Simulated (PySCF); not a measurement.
H2O, charge -1, doublet, at the geometry of the source list (a state made from the parent by changing its charge; the spin is typed, not shown lowest) (in this run its highest filled SCF level lies above zero, so its values depend strongly on the basis, on diffuse functions most of all); PySCF with R2SCAN/aug-cc-pVDZ.

The PySCF input:
```python
from pyscf import gto, scf, dft

mol = gto.M(
    atom='''
O     0.007000    0.379000   -0.000000
H    -0.775900   -0.175300   -0.000000
H     0.768900   -0.203700    0.000000
''',
    basis='aug-cc-pvdz',
    charge=-1,
    spin=1,
    verbose=4,
)

mf = dft.UKS(mol)
mf.xc = 'r2scan'
mf.kernel()
```

Predict the main parts of the log of this PySCF run.


```
PySCF version 2.14.0

[INPUT] verbose = 4
[INPUT] num. atoms = 3
[INPUT] num. electrons = 11
[INPUT] charge = -1
[INPUT] spin (= nelec alpha-beta = 2S) = 1
[INPUT] symmetry False subgroup None
[INPUT] Mole.unit = angstrom
[INPUT] Symbol           X                Y                Z      unit          X                Y                Z       unit  Magmom
[INPUT]  1 O      0.007000000000   0.379000000000   0.000000000000 AA    0.013228082872   0.716206201210   0.000000000000 Bohr   0.0
[INPUT]  2 H     -0.775900000000  -0.175300000000   0.000000000000 AA   -1.466238500050  -0.331268989636   0.000000000000 Bohr   0.0
[INPUT]  3 H      0.768900000000  -0.203700000000   0.000000000000 AA    1.453010417178  -0.384937211574   0.000000000000 Bohr   0.0

nuclear repulsion = 9.16927409405408
number of shells = 18
number of NR pGTOs = 57
number of NR cGTOs = 41
basis = aug-cc-pvdz
ecp = {}

******** <class 'pyscf.dft.uks.UKS'> ********
method = UKS
initial guess = minao
damping factor = 0
level_shift factor = 0
DIIS = <class 'pyscf.scf.diis.CDIIS'>
diis_start_cycle = 1
diis_space = 8
diis_damp = 0
SCF conv_tol = 1e-09
SCF conv_tol_grad = None
SCF max_cycles = 50
direct_scf = True
direct_scf_tol = 1e-13
number electrons alpha = 6  beta = 5
XC library pyscf.dft.libxc version 7.1.2
    S. Lehtola, C. Steigemann, M. J. T. Oliveira, and M. A. L. Marques,  SoftwareX 7, 1–5 (2018)
XC functionals = r2scan
    J. W. Furness, A. D. Kaplan, J. Ning, J. P. Perdew, and J. Sun,  J. Phys. Chem. Lett. 11, 8208–8215 (2020)
    J. W. Furness, A. D. Kaplan, J. Ning, J. P. Perdew, and J. Sun,  J. Phys. Chem. Lett. 11, 9248–9248 (2020)
    J. W. Furness, A. D. Kaplan, J. Ning, J. P. Perdew, and J. Sun,  J. Phys. Chem. Lett. 11, 8208–8215 (2020)
    J. W. Furness, A. D. Kaplan, J. Ning, J. P. Perdew, and J. Sun,  J. Phys. Chem. Lett. 11, 9248–9248 (2020)
radial grids:
    Treutler-Ahlrichs [JCP 102, 346 (1995); DOI:10.1063/1.469408] (M4) radial grids

becke partition: Becke, JCP 88, 2547 (1988); DOI:10.1063/1.454033
pruning grids: <function nwchem_prune>
grids dens level: 3
symmetrized grids: False
atomic radii adjust function: <function treutler_atomic_radii_adjust>
small_rho_cutoff = 0
Set gradient conv threshold to 3.16228e-05
tot grids = 33704
init E= -76.3478726174776

cycle= 1 E= -76.2285432488441  delta_E= 0.119  |g|= 0.544  |ddm|= 1.52

cycle= 2 E= -74.0037754792093  delta_E= 2.22  |g|= 1.66  |ddm|= 23.1
cycle= 3 E= -76.35920016596  delta_E= -2.36  |g|= 0.172  |ddm|= 22.8
cycle= 4 E= -76.3772624388118  delta_E= -0.0181  |g|= 0.0246  |ddm|= 1.53
cycle= 5 E= -76.3776186938822  delta_E= -0.000356  |g|= 0.00633  |ddm|= 0.189
cycle= 6 E= -76.3776578395101  delta_E= -3.91e-05  |g|= 0.000992  |ddm|= 0.151
cycle= 7 E= -76.3776596644558  delta_E= -1.82e-06  |g|= 0.00035  |ddm|= 0.0356
cycle= 8 E= -76.3776597696778  delta_E= -1.05e-07  |g|= 0.000167  |ddm|= 0.00954
cycle= 9 E= -76.3776597979837  delta_E= -2.83e-08  |g|= 3.35e-05  |ddm|= 0.00354
cycle= 10 E= -76.3776597988423  delta_E= -8.59e-10  |g|= 4.59e-06  |ddm|= 0.000275
Extra cycle  E= -76.3776597988549  delta_E= -1.26e-11  |g|= 4.6e-06  |ddm|= 2.67e-05
converged SCF energy = -76.3776597988549  <S^2> = 0.75016177  2S+1 = 2.0001618
```
